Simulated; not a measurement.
A calculation on zinc-blende GaP returned lattice constant a 5.391 Å, bulk modulus 90.0 GPa, cohesive energy 4.34 eV/atom, elastic constant C11 142 GPa, elastic constant C44 71.0 GPa, Voigt–Reuss–Hill shear modulus 56.0 GPa.

For reference: lattice constant a 5.439 Å (measured, static lattice: zero-point anharmonic expansion removed; as tabulated in Mejia-Rodriguez and Trickey (2018), arXiv:1807.09216); bulk modulus 89.6 GPa (measured, 0 K value with the zero-point phonon effect removed; as tabulated in Mejia-Rodriguez and Trickey (2018), arXiv:1807.09216); cohesive energy 3.61 eV/atom (measured, static lattice: zero-point vibration energy added, our sources range from 3.61 to 3.69; as tabulated in Mejia-Rodriguez and Trickey (2018), arXiv:1807.09216); elastic constant C11 140 GPa (measured, temperature not stated, not corrected to a static lattice; as tabulated in Råsander and Moram (2015), arXiv:1505.02379); elastic constant C44 70 GPa (measured, temperature not stated, no zero-point or thermal correction; as tabulated in Råsander and Moram (2015), arXiv:1505.02379).

### Question
Which level of theory produced these numbers?
(A) PBEsol
(B) PBE0
(C) LDA
(D) HSE06

### Answer
C, LDA

The others give: HSE06 5.465 Å, 87.8 GPa, 3.51 eV/atom, 142 GPa, 71.7 GPa, 57.0 GPa; PBEsol 5.438 Å, 84.9 GPa, 3.89 eV/atom, 135 GPa, 67.4 GPa, 53.1 GPa; PBE0 5.460 Å, 89.2 GPa, 3.51 eV/atom, 144 GPa, 72.5 GPa, 57.7 GPa.

Unless a cell is named, each level is at its own relaxed cell (HSE06 20.40, LDA 19.59, PBE0 20.35, PBEsol 20.11 Å³/atom).

The program's density-functional and Hartree–Fock values are scalar-relativistic unless marked +SOC, with PAW data made under PBE.
